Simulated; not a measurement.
We consider chalcopyrite ZnGeP₂, described by r²SCAN+SOC (plane waves, PAW).

Settings: plane-wave cutoff 560 eV, 10×10×10 k mesh, Fermi–Dirac smearing 0.01 eV, PAW data made under PBE.

Cell (measured lattice):

```cif
data_Ge2P4Zn2
_chemical_formula_sum 'Zn2 Ge2 P4'
_space_group_name_H-M_alt 'P 1'
_space_group_IT_number 1
_cell_length_a 6.60165
_cell_length_b 6.60165
_cell_length_c 6.60165
_cell_angle_alpha 131.146
_cell_angle_beta 131.146
_cell_angle_gamma 71.581
loop_
_space_group_symop_operation_xyz
  'x, y, z'
loop_
_atom_site_label
_atom_site_type_symbol
_atom_site_fract_x
_atom_site_fract_y
_atom_site_fract_z
_atom_site_occupancy
Zn1 Zn 0.00000 0.00000 0.00000 1
Zn2 Zn 0.75000 0.25000 0.50000 1
Ge1 Ge 0.50000 0.50000 0.00000 1
Ge2 Ge 0.25000 0.75000 0.50000 1
P1 P 0.87500 0.87283 0.49783 1
P2 P 0.12717 0.62500 0.00217 1
P3 P 0.37500 0.37717 0.50217 1
P4 P 0.62283 0.12500 0.99783 1
```

### Question
What does this level give for the band gap and smallest direct gap on the k points sampled?

### Answer

- band gap = 1.39 eV (indirect)
- smallest direct gap on the k points sampled = 1.57 eV

Measured, for comparison: band gap 2.05 eV (temperature not stated, not corrected to a static lattice, pseudodirect, our sources range from 1.80 to 2.20; as tabulated in Rashkeev et al. (1999), arXiv:cond-mat/9809378). Computed (rounded) less measured: band gap not scored (sources differ).

Note: cell and atoms aren't relaxed at this level (largest force component 0.14 eV/Å, pressure -0.3 GPa).

Static lattice: no zero-point or thermal effects.
